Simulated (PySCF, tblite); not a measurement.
# Nitrogen trifluoride (NF₃): geometry, infrared bands, NMR shifts, spin-spin couplings, electronic excitations and core binding energies

Wanted: the infrared bands, NMR shifts, spin-spin couplings, electronic excitations and core binding energies of Nitrogen trifluoride (NF₃) (`FN(F)F`), by calculation.

The runs use tblite 0.8.0 and PySCF 2.14.0, with density-fitted response routines of our own; the level of theory stands in each step. All values are computed, except where a source is named. Atoms count from 0, in the outputs and in this text.

### Step 1. Starting geometry

4 atoms, charge 0, multiplicity 1; geometry from: force field or distance geometry start.

Bonds of the start (Å): F0–N1 1.33, N1–F2 1.35, N1–F3 1.36.

### Step 2. Optimising the geometry with GFN2-xTB

The job: settings as JSON, then the geometry in Å.

```
{"job": {"kind": "relax", "xc": "GFN2-xTB", "basis": "xTB"}, "charge": 0, "multiplicity": 1}
F     -0.527600     1.142800    -0.118700
N     -0.018900     0.004500     0.332300
F     -0.701900    -1.072600    -0.114800
F      1.258600    -0.069900    -0.121600
```

Command:

```console
> OMP_NUM_THREADS=1 python probes_run.py task.json out
```

The driver reads the jobs from task.json and runs them one after another.

**Question.** This job is followed by: GFN2-xTB harmonic vibrations, gas phase; PBE0-D3(BJ)/def2-SVP geometry optimisation, gas phase; GIAO PBE0/pcSseg-1 NMR shielding, non-relativistic, gas phase; B3LYP/pcJ-1 indirect spin-spin coupling, non-relativistic, gas phase; TDDFT B3LYP/def2-SVPD, vertical, gas phase, core orbitals frozen in the response; GIAO HF/pcSseg-2 NMR shielding, non-relativistic, gas phase; delta-SCF UKS SCAN, pcX-2 on the ionised atom, pcseg-1 elsewhere, spin-free X2C. Predict these results of the whole session: strongest single infrared mode (GFN2-xTB); zero-point energy (GFN2-xTB); point group; rotational constants (main isotopes); ¹⁹F shifts against CFCl3 (PBE0/pcSseg-1, means over atoms taken as alike); ¹⁵N shifts against NH3 (PBE0/pcSseg-1); largest coupling of the table (B3LYP/pcJ-1); lowest singlet (B3LYP/def2-SVPD); brightest single state of those computed; lowest triplet; vertical ionisation energy (ΔSCF); F1s binding energies, SCAN/pcX-2; N1s binding energies, SCAN/pcX-2; range of the shift of N1.

As calculated:

| quantity | value |
| --- | --- |
| strongest single infrared mode (GFN2-xTB) | 812 cm⁻¹, 251 km/mol |
| zero-point energy (GFN2-xTB) | 5.8 kcal/mol |
| point group | C3v |
| rotational constants (main isotopes) | 10.97, 10.95, 5.99 GHz |
| ¹⁹F shifts against CFCl3 (PBE0/pcSseg-1, means over atoms taken as alike) | 94.9 ppm |
| ¹⁵N shifts against NH3 (PBE0/pcSseg-1) | 400.0 ppm |
| measured, and computed on the same scale | F0 σ 49.9, 82.4 ppm |
| largest coupling of the table (B3LYP/pcJ-1) | ²J(F,F) F0–F2, 315.6 Hz |
| lowest singlet (B3LYP/def2-SVPD) | 8.51 eV (146 nm), f = 0.011 |
| brightest single state of those computed | state 3, 8.93 eV, f = 0.050 |
| lowest triplet | 6.93 eV |
| vertical ionisation energy (ΔSCF) | 13.44 eV |
| F1s binding energies, SCAN/pcX-2 | F0 694.90 eV |
| N1s binding energies, SCAN/pcX-2 | N1 414.31 eV |
| range of the shift of N1 | 353.1 to 400.0 ppm |

In words: Relaxing lowered the energy by 0.217 eV in 8 steps; the close pair that moved most is F0–N1, from 1.326 to 1.359 Å (GFN2-xTB). All 6 modes are real, so the xTB geometry is a minimum. Unscaled tight-binding wavenumbers are off by several per cent, some by more. Its intensities can rank the bands wrongly. Relaxing lowered the energy by 0.047 eV in 5 steps; the close pair that moved most is N1–F3, from 1.395 to 1.352 Å (PBE0/def2-SVP). No frequency check was run at this level, so the end point may be a saddle. Vibration and temperature are missing from the calculation, so part of the miss against the measured shifts is not the functional's. Density functionals describe couplings to fluorine poorly, F–F couplings above all, so those rows are rough. The lowest singlet, at 8.51 eV, is HOMO→LUMO+2 0.96 and is weak; of the 10 states computed, the strongest absorption comes from states 2 to 3 together at 8.93 eV. The lowest triplet lies 1.58 eV below the lowest singlet (triplets in Tamm-Dancoff, singlets in full TDDFT). ΔSCF puts the ionisation energy at 13.44 eV, 3.43 eV above −ε(HOMO). The dipole moment, 0.13 D, compares with 0.23 D measured. Across the 2 runs the shift of N1 moves most, between 353.1 (HF/pcSseg-2) and 400.0 ppm (PBE0/pcSseg-1).

**Sources of the measured values.**

From M. E. Harding, PhD thesis, Mainz 2008 (Harding, Lenhart, Auer, Gauss, JCP 2008, 128, 244111), for the gas: ¹⁹F shielding of F0, F2, F3 49.9 ppm.

From NIST CCCBDB Release 22 (SRD 101), experimental dipoles, for the gas: dipole moment 0.235 D.

From NIST CCCBDB Release 22 (SRD 101), experimental polarizabilities, for the gas: polarisability 2.81 Å³.

Timing (inputs of 4 atoms): wall time, on one thread of Arm Neoverse V1. For example: PBE0/pcSseg-1 NMR shielding in PySCF, 2 s; B3LYP/pcJ-1 indirect spin-spin coupling in PySCF, 3.8 s; PBE0-D3(BJ)/def2-SVP geometry optimisation in PySCF, 4.6 s; TDDFT B3LYP/def2-SVPD in PySCF, 5.9 s. Each time covers all that its run computed. The hosts were shared with other jobs.
